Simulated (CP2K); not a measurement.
# C2H3F (SMILES C=CF): revPBE-D3(BJ)/TZV2P-MOLOPT-PBE-GTH (core potential)

Aim: the vertical ionisation energy of C2H3F at revPBE-D3(BJ)/TZV2P-MOLOPT-PBE-GTH (core potential), from 2 runs. 

Program for the calculation: CP2K 2026.2.

1 further run of the same task is left out (set aside as unsound or not needed).

**What was measured.**

NIST CCCBDB quotes, for the gas: dipole moment 1.43 D.

The results are compared with them further down.

## 1. The structure to begin with

C2H3F: 6 atoms, total charge 0, spin state singlet. As SMILES, `C=CF`. The shape is that of a PBE0-D4/def2-TZVP optimisation.

Bond lengths: C1–C2 1.316 Å, C2–F3 1.336 Å, C1–H4 1.082 Å, C1–H5 1.081 Å, C2–H6 1.084 Å. Angles: C1–C2–F3 122.3°, C1–C2–H6 125.7°, F3–C2–H6 112.0°, C2–C1–H4 121.6°, C2–C1–H5 119.2°, H4–C1–H5 119.2°.

## 2. A single-point energy at revPBE-D3(BJ)/TZV2P-MOLOPT-PBE-GTH (core potential)

Input file run.inp:

```
&GLOBAL
 PROJECT run
 RUN_TYPE ENERGY
 PRINT_LEVEL MEDIUM
&END

&FORCE_EVAL
 METHOD QS
 &DFT
  BASIS_SET_FILE_NAME BASIS_MOLOPT_UZH
  POTENTIAL_FILE_NAME POTENTIAL_UZH
  &QS
   METHOD GPW
   EPS_DEFAULT 1.0E-10
  &END
  &MGRID
   CUTOFF 400
   REL_CUTOFF 50
   NGRIDS 4
  &END
  &POISSON
   PERIODIC NONE
   POISSON_SOLVER MULTIPOLE
  &END
  &SCF
   SCF_GUESS ATOMIC
   EPS_SCF 1.0E-06
   MAX_SCF 80
   ADDED_MOS 5
   &DIAGONALIZATION
    ALGORITHM STANDARD
   &END
   &MIXING
    METHOD PULAY_MIXING
    ALPHA 0.4
    NBUFFER 4
   &END
  &END
  &XC
   &XC_FUNCTIONAL
    &PBE
     PARAMETRIZATION REVPBE
    &END
   &END
   &VDW_POTENTIAL
    POTENTIAL_TYPE PAIR_POTENTIAL
    &PAIR_POTENTIAL
     TYPE DFTD3(BJ)
     PARAMETER_FILE_NAME dftd3.dat
     REFERENCE_FUNCTIONAL revPBE
     R_CUTOFF 15
    &END
   &END
  &END
  &PRINT
   &MOMENTS
    PERIODIC F
    REFERENCE COM
    MAX_MOMENT 1
   &END
   &MO ON
    ENERGIES T
    OCCUPATION_NUMBERS T
    NDIGITS 6
    &EACH
     QS_SCF 0
    &END
    ADD_LAST NUMERIC
   &END
   &HIRSHFELD OFF
   &END
  &END
 &END
 &SUBSYS
  &CELL
   ABC 9.1 9.2 8.6
   PERIODIC NONE
  &END
  &COORD
   C      4.012700     4.745550     3.867750
   C      5.038900     4.652850     4.687150
   F      5.515100     3.476750     5.106050
   H      3.505000     3.865850     3.493950
   H      3.668700     5.723250     3.560850
   H      5.595000     5.486550     5.101250
  &END
  &KIND C
   BASIS_SET TZV2P-MOLOPT-PBE-GTH-q4
   POTENTIAL GTH-PBE-q4
  &END
  &KIND F
   BASIS_SET TZV2P-MOLOPT-PBE-GTH-q7
   POTENTIAL GTH-PBE-q7
  &END
  &KIND H
   BASIS_SET TZV2P-MOLOPT-PBE-GTH-q1
   POTENTIAL GTH-PBE-q1
  &END
 &END
&END
```

Started as:

```sh
OMP_NUM_THREADS=1 cp2k.psmp -i run.inp > run.out 2>&1
```

The program printed:

```text
CP2K| version string:                                       CP2K version 2026.2
[...]
 GLOBAL| Method name                                                        CP2K
[...]
 GLOBAL| Run type                                                         ENERGY
[...]
 DFT| Spin restricted Kohn-Sham (RKS) calculation                            RKS
 DFT| Multiplicity                                                             1
[...]
 DFT| Charge                                                                   0
[...]
 FUNCTIONAL| PBE:
[...]
 QS| Method:                                                                 GPW
[...]
 QS| Density cutoff [a.u.]:                                                200.0
[...]
 QS| Relative density cutoff [a.u.]:                                        25.0
[...]
                             - Atoms:                                          6
[...]
                             - Spherical basis functions:                    129
[...]
 Number of electrons:                                                         18
[...]
     1 NoMix/Diag. 0.40E+00    1.0     0.75241946       -37.1232133456 -3.71E+01
[...]
    23 Pulay/Diag. 0.40E+00    1.3     0.00000034       -37.4240926362  1.96E-06
  *** SCF run converged in    23 steps ***
[...]
  Overlap energy of the core charge distribution:               0.00000249311509
  Self energy of the core charge distribution:                -95.23562196959830
  Core Hamiltonian energy:                                     28.00957325644444
  Hartree energy:                                              39.05372766199704
  Exchange-correlation energy:                                 -9.24495104821917
  Dispersion energy:                                           -0.00682302994723
  Total energy:                                               -37.42409263620812
[...]
                     Mulliken Population Analysis
 #  Atom  Element  Kind  Atomic population                           Net charge
       1     C        1          4.007829                             -0.007829
       2     C        1          3.715424                              0.284576
       3     F        2          7.262988                             -0.262988
       4     H        3          0.996220                              0.003780
       5     H        3          1.011941                             -0.011941
       6     H        3          1.005598                             -0.005598
 # Total charge                             18.000000                 -0.000000
[...]
  Dipole moment [Debye]
    X= -0.3868025E+00 Y=  0.1127625E+01 Z= -0.3454926E+00  Total=      1.2411766
 ENERGY| Total FORCE_EVAL ( QS ) energy [hartree]            -37.424092636208123
[...]
```

Run time: 31 s. Hardware: 1 thread of Intel Xeon Platinum 8488C (Sapphire Rapids), shared host; peak memory 0.96 GiB.

## 3. The doublet cation at the same level

Input file calc.inp:

```
&GLOBAL
    PROJECT calc
    RUN_TYPE ENERGY
    PRINT_LEVEL MEDIUM
&END GLOBAL

&FORCE_EVAL
    METHOD QS
    &DFT
        BASIS_SET_FILE_NAME BASIS_MOLOPT_UZH
        POTENTIAL_FILE_NAME POTENTIAL_UZH
        CHARGE 1
        MULTIPLICITY 2
        UKS T
        &QS
            METHOD GPW
            EPS_DEFAULT 1.0E-10
        &END QS
        ! real-space grids
        &MGRID
            CUTOFF 400
            REL_CUTOFF 50
            NGRIDS 4
        &END MGRID
        &POISSON
            PERIODIC NONE
            POISSON_SOLVER MULTIPOLE
        &END POISSON
        &SCF
            SCF_GUESS ATOMIC
            EPS_SCF 1.0E-06
            MAX_SCF 40
            &OT ON
                MINIMIZER CG
                PRECONDITIONER FULL_ALL
            &END OT
            &OUTER_SCF
                EPS_SCF 1.0E-06
                MAX_SCF 10
            &END OUTER_SCF
        &END SCF
        &XC
            &XC_FUNCTIONAL
                &PBE
                    PARAMETRIZATION REVPBE
                &END PBE
            &END XC_FUNCTIONAL
            &VDW_POTENTIAL
                POTENTIAL_TYPE PAIR_POTENTIAL
                &PAIR_POTENTIAL
                    TYPE DFTD3(BJ)
                    PARAMETER_FILE_NAME dftd3.dat
                    REFERENCE_FUNCTIONAL revPBE
                    R_CUTOFF 15
                &END PAIR_POTENTIAL
            &END VDW_POTENTIAL
        &END XC
        ! extra output
        &PRINT
            &MOMENTS
                PERIODIC F
                REFERENCE COM
                MAX_MOMENT 1
            &END MOMENTS
            &MO_CUBES
                NLUMO 5
                NHOMO -1
                WRITE_CUBE F
            &END MO_CUBES
            &HIRSHFELD OFF
            &END HIRSHFELD
        &END PRINT
    &END DFT
    &SUBSYS
        ! vacuum box
        &CELL
            ABC [angstrom] 9.1 9.2 8.6
            PERIODIC NONE
        &END CELL
        &COORD
            C      4.012700     4.745550     3.867750
            C      5.038900     4.652850     4.687150
            F      5.515100     3.476750     5.106050
            H      3.505000     3.865850     3.493950
            H      3.668700     5.723250     3.560850
            H      5.595000     5.486550     5.101250
        &END COORD
        &KIND C
            BASIS_SET TZV2P-MOLOPT-PBE-GTH-q4
            POTENTIAL GTH-PBE-q4
        &END KIND
        &KIND F
            BASIS_SET TZV2P-MOLOPT-PBE-GTH-q7
            POTENTIAL GTH-PBE-q7
        &END KIND
        &KIND H
            BASIS_SET TZV2P-MOLOPT-PBE-GTH-q1
            POTENTIAL GTH-PBE-q1
        &END KIND
    &END SUBSYS
&END FORCE_EVAL
```

Started as:

```sh
OMP_NUM_THREADS=1 cp2k.psmp -i calc.inp > calc.out 2>&1
```

The program printed, cut to the lines that bear on the results:

```text
CP2K| version string:                                       CP2K version 2026.2
[...]
 GLOBAL| Method name                                                        CP2K
[...]
 GLOBAL| Run type                                                         ENERGY
[...]
 DFT| Spin unrestricted (spin-polarized) Kohn-Sham calculation               UKS
 DFT| Multiplicity                                                             2
[...]
 DFT| Charge                                                                   1
[...]
 FUNCTIONAL| PBE:
[...]
 QS| Method:                                                                 GPW
[...]
 QS| Density cutoff [a.u.]:                                                200.0
[...]
 QS| Relative density cutoff [a.u.]:                                        25.0
[...]
                             - Atoms:                                          6
[...]
                             - Spherical basis functions:                    129
[...]
 Number of electrons:                                                          9
[...]
     1 OT CG       0.15E+00    1.8     0.09606984       -34.8696144986 -3.49E+01
[...]
    28 OT CG       0.18E+00    2.1     0.00000076       -37.0479060723 -3.12E-10
  *** SCF run converged in    28 steps ***
[...]
  Overlap energy of the core charge distribution:               0.00000249311509
  Self energy of the core charge distribution:                -95.23562196959830
  Core Hamiltonian energy:                                     27.59332972073532
  Hartree energy:                                              39.51933441174285
  Exchange-correlation energy:                                 -8.91812769833594
  Dispersion energy:                                           -0.00682302994723
  Total energy:                                               -37.04790607228821
[...]
                     Mulliken Population Analysis
 #  Atom  Element  Kind  Atomic population (alpha,beta) Net charge  Spin moment
       1     C        1         2.173967     1.566727     0.259306     0.607240
       2     C        1         1.912161     1.582992     0.504847     0.329169
       3     F        2         3.620406     3.475172    -0.095578     0.145234
[...]
  Dipole moment [Debye]
    X= -0.1943094E+01 Y=  0.2845525E+01 Z= -0.1642950E+01  Total=      3.8173174
[...]
 HOMO - LUMO gap [eV] :    2.715928
 ENERGY| Total FORCE_EVAL ( QS ) energy [hartree]            -37.047906072288207
[...]
```

It took 93 s on 1 thread of Intel Xeon Platinum 8488C (Sapphire Rapids), shared host; peak memory 0.89 GiB.

## 4. Summary of results

Level: revPBE-D3(BJ)/TZV2P-MOLOPT-PBE-GTH (core potential).

| quantity | value |
| --- | --- |
| singlet C2H3F: total energy | -37.42409 Eh |
| singlet C2H3F: dipole moment | 1.24 D |
| singlet C2H3F: HOMO energy | -6.43 eV |
| singlet C2H3F: LUMO energy | -0.73 eV |
| singlet C2H3F: HOMO–LUMO gap | 5.71 eV |
| singlet C2H3F: dispersion energy | -17.91 kJ/mol |
| doublet cation: total energy | -37.04791 Eh |
| doublet cation: HOMO energy (highest over α and β) | -15.85 eV |
| doublet cation: LUMO energy (lowest over α and β) | -13.99 eV |
| doublet cation: dispersion energy | -17.91 kJ/mol |
| doublet cation: ⟨S²⟩ | 0.752 |
| vertical ionisation energy (to the doublet cation) | 10.237 eV |

In words: The vertical ionisation energy comes to 10.24 eV (988 kJ/mol). −ε(HOMO) before ionisation, 6.43 eV, is 3.80 eV below this ionisation energy. At revPBE-D3(BJ)/TZV2P-MOLOPT-PBE-GTH: The measured dipole moment is 1.43 D (NIST CCCBDB); the computed value is 0.19 D (13 %) too low.
